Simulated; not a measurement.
Results of PBE0 (PAW) for 1T (CdI2-type) HfSe2.

Run with plane-wave cutoff 460 eV, 9×9×4 k mesh (along the axes of the cell as run), Fermi–Dirac smearing 0.01 eV, scalar-relativistic PAW data made under PBE.

Computed at the level's own relaxed cell.

### Question
Predict the lattice constant a, lattice parameter c, band gap and smallest direct gap on the k points sampled.

### Answer

* **lattice constant a**: 3.770 Å
* **lattice parameter c**: 6.830 Å
* **band gap**: 1.91 eV
* **smallest direct gap on the k points sampled**: 2.94 eV

Measured, for comparison: lattice constant a 3.748 Å (temperature not stated, no zero-point or thermal correction; as tabulated in Björkman (2014), arXiv:1406.2436); lattice parameter c 6.153 Å (temperature not stated, zero-point anharmonic expansion removed (computed with revB86b-DF2); no thermal correction; as tabulated in Björkman (2014), arXiv:1406.2436). Computed (rounded) less measured: lattice constant a +0.6 %, lattice parameter c +11.0 %.

Note: the cell comes from a level without a dispersion term, which matters for the spacing of layers, chains or molecules; the cell has widely spaced layers and the level no dispersion term, so their spacing and the moduli can rest on weak binding.

Spin–orbit coupling is not included.

Static lattice: no zero-point or thermal effects.

Cost on a shared machine: around 100 core-minutes (rough).
